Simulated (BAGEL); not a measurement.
# HCN (hydrogen cyanide): HF/6-31G(d) (density fitting with qzvpp-jkfit, spherical functions)

What is the vertical ionisation energy of HCN (hydrogen cyanide) at HF/6-31G* (density fitting with qzvpp-jkfit, spherical functions)? 

The calculation is run with BAGEL 1.2.2.

15 further runs of the same task are left out: 15 set aside as unsound or not needed.

**Experimental background.**

NIST CCCBDB quotes, for the gas: vertical ionisation energy 13.61 eV; dipole moment 2.98 D.

The results are compared with them further down.

### Step 1. Starting point

HCN has 3 atoms, charge 0, and is taken as a singlet. SMILES: `C#N`. The coordinates come from a PBE0-D4/def2-TZVP relaxation.

Bond lengths: C1–N2 1.146 Å, C1–H3 1.069 Å. Angles: N2–C1–H3 180.0°.

### Step 2. A single-point energy at HF/6-31G(d) (density fitting with qzvpp-jkfit, spherical functions)

input.json

```json
{ "bagel" : [

{
  "title" : "molecule",
  "basis" : "6-31gs.json",
  "df_basis" : "qzvpp-jkfit",
  "angstrom" : "true",
  "geometry" : [
    { "atom" : "C", "xyz" : [      -0.005600,      -0.024400,      -0.005600 ] },
    { "atom" : "N", "xyz" : [       0.252000,       1.061000,       0.255200 ] },
    { "atom" : "H", "xyz" : [      -0.246400,      -1.036600,      -0.249500 ] }
  ]
},

{ "title" : "hf" },

{ "title" : "print", "file" : "orbitals.molden", "orbitals" : "true" }

]}
```

The basis set 6-31G* is read from a file made from the Basis Set Exchange's data (not shown).

Command:

```console
$ BAGEL_NUM_THREADS=1 BAGEL input.json > input.out
```

What it wrote:

```text
* using 1 threads per process

  ===============================================================
  ===============================================================

  *** Geometry ***

  { "atom" : "C", "xyz" : [     -0.010582,     -0.046109,     -0.010582 ] },
  { "atom" : "N", "xyz" : [      0.476211,      2.004999,      0.482258 ] },
  { "atom" : "H", "xyz" : [     -0.465629,     -1.958890,     -0.471487 ] },

  Number of auxiliary basis functions:      170

  Since a DF basis is specified, we compute 2- and 3-index integrals:
    o Being stored without compression. Storage requirement is 0.001 GB

  Number of basis functions:       30
  Number of electrons      :       14

    * METHOD: MOLECULE                             0.02

  *** RHF ***

  === Nuclear Repulsion ===
    24.0441685740

      * DIIS with orbital gradients will be used.

  === RHF iteration (6-31gs.json) ===
      0        -92.73149483          0.04821915           0.00
      1        -92.77882462          0.04163403           0.00
      2        -92.87255801          0.00379565           0.00
      3        -92.87383648          0.00095761           0.00
      4        -92.87392641          0.00026191           0.00
      5        -92.87393665          0.00005249           0.00
      6        -92.87393686          0.00000619           0.00
      7        -92.87393687          0.00000170           0.00
      8        -92.87393687          0.00000032           0.00
      9        -92.87393687          0.00000005           0.00
     10        -92.87393687          0.00000001           0.00
     11        -92.87393687          0.00000000           0.00
    * SCF iteration converged.

    * Permanent dipole moment:
           (    0.285972,     1.203715,     0.289580) a.u.

    * METHOD: HF                                   0.05

    * METHOD: PRINT                                0.00

  ===============================================================
```

Run time: 0.25 s. Hardware: 1 thread of Arm Neoverse V2, shared host.

### Step 3. The doublet cation, same level

calc.json

```json
{ "bagel" : [

{
  "title" : "molecule",
  "basis" : "6-31gs.json",
  "df_basis" : "qzvpp-jkfit",
  "angstrom" : "true",
  "geometry" : [
    { "atom" : "C", "xyz" : [   -0.005600,   -0.024400,   -0.005600 ] },
    { "atom" : "N", "xyz" : [    0.252000,    1.061000,    0.255200 ] },
    { "atom" : "H", "xyz" : [   -0.246400,   -1.036600,   -0.249500 ] }
  ]
},
{
  "title" : "uhf",
  "charge" : 1,
  "nopen" : 1
},
{
  "title" : "print",
  "file" : "orbitals.molden",
  "orbitals" : "true"
}

]}
```

The basis set 6-31G* is read from a file made from the Basis Set Exchange's data (not shown).

Command:

```console
$ BAGEL_NUM_THREADS=1 BAGEL calc.json > calc.out
```

What it wrote:

```text
* using 1 threads per process

  ===============================================================
  ===============================================================

  *** Geometry ***

  { "atom" : "C", "xyz" : [     -0.010582,     -0.046109,     -0.010582 ] },
  { "atom" : "N", "xyz" : [      0.476211,      2.004999,      0.482258 ] },
  { "atom" : "H", "xyz" : [     -0.465629,     -1.958890,     -0.471487 ] },

  Number of auxiliary basis functions:      170

  Since a DF basis is specified, we compute 2- and 3-index integrals:
    o Being stored without compression. Storage requirement is 0.001 GB

  Number of basis functions:       30
  Number of electrons      :       14

    * METHOD: MOLECULE                             0.02

  *** Open-shell HF ***

  === Nuclear Repulsion ===
    24.0441685740

      * DIIS with orbital gradients will be used.

  === UHF iteration (6-31gs.json) ===
      0        -92.35779952          0.06139600           0.00
      1        -92.41458059          0.03083036           0.00
      2        -92.42539411          0.01836842           0.00
      3        -92.43143103          0.00188615           0.00
      4        -92.43156255          0.00043075           0.00
      5        -92.43157703          0.00021429           0.00
      6        -92.43158591          0.00011176           0.00
      7        -92.43159032          0.00007465           0.00
      8        -92.43159723          0.00000983           0.00
      9        -92.43159862          0.00000735           0.00
     10        -92.43159989          0.00000443           0.00
     11        -92.43160070          0.00000395           0.00
     12        -92.43160286          0.00000253           0.00
     13        -92.43160340          0.00000171           0.00
     14        -92.43160339          0.00000149           0.00
     15        -92.43160341          0.00000138           0.00
     16        -92.43160341          0.00000093           0.00
     17        -92.43160341          0.00000067           0.00
     18        -92.43160343          0.00000040           0.00
     19        -92.43160343          0.00000025           0.00
     20        -92.43160343          0.00000014           0.00
     21        -92.43160343          0.00000005           0.00
     22        -92.43160343          0.00000004           0.00
     23        -92.43160343          0.00000003           0.00
     24        -92.43160343          0.00000002           0.00
     25        -92.43160343          0.00000001           0.00
     26        -92.43160343          0.00000001           0.00
     27        -92.43160343          0.00000001           0.00
    * SCF iteration converged.

    * S^2 (UHF) is 0.7545

    * Permanent dipole moment:
           (    0.309871,     1.305855,     0.313711) a.u.

    * METHOD: UHF                                  0.11

    * METHOD: PRINT                                0.00

  ===============================================================
```

It took 0.3 s on 1 thread of Arm Neoverse V2, shared host.

### Step 4. Results

Level: HF/6-31G* (density fitting with qzvpp-jkfit, spherical functions).

| quantity | value |
| --- | --- |
| singlet HCN: total energy | -92.87394 Eh |
| singlet HCN: dipole moment | 3.23 D |
| singlet HCN: HOMO energy | -13.41 eV |
| singlet HCN: LUMO energy | 5.43 eV |
| singlet HCN: HOMO–LUMO gap | 18.83 eV |
| doublet cation: total energy | -92.43160 Eh |
| doublet cation: ⟨S²⟩ | 0.754 |
| vertical ionisation energy (to the doublet cation) | 12.037 eV |

In words: Removing an electron at fixed nuclei costs 12.04 eV (278 kcal/mol). −ε(HOMO) before ionisation, 13.41 eV, is 1.37 eV above this ionisation energy. The measured vertical value is 13.61 eV (NIST CCCBDB): this level is 1.57 eV (12 %) too low. At HF/6-31G*: Experiment gives 2.98 D for the dipole moment (NIST CCCBDB), so the computed value is 0.25 D (8 %) too high.
